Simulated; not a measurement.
RbCl (rock salt, Fm-3m), DFT-r²SCAN with PAW potentials, all energies at zero smearing, with the estimated change up to a 700 eV cutoff added, with one set of potentials and settings (totals compare only within such a set). Cell of 2 atoms (1 Rb, 1 Cl): -4365.967 eV.

```json
[
 {"element": "Rb", "reference phase": "Cmcm, 2 atoms in the cell", "E (eV/atom)": "-3278.0015"},
 {"element": "Cl", "reference phase": "Cmce, 4 atoms in the cell", "E (eV/atom)": "-1083.6259"}
]
```

Formation energy per atom, worked out: (-4365.967 − 1×(-3278.0015) − 1×(-1083.6259))/2 = -2.170 eV/atom (-209 kJ per mol of atoms), at 0 K, without zero-point energy or fitted corrections.

Measured, for comparison: ΔH_f (eV/atom) -2.26 [room temperature; 298 K; as given in Yubo Zhang, Daniil A. Kitchaev, Julia Yang et al., npj Computational Materials (2018), doi:10.1038/s41524-018-0065-z] against -2.17. The calculation is for a static lattice.

Symmetry was held in the r²SCAN relaxation; phonons on a q-mesh show no instability. The references are the lowest solids computed at this level, not always the standard phases (solids in place of the gases).

Potentials: the later of the program's two PAW sets.
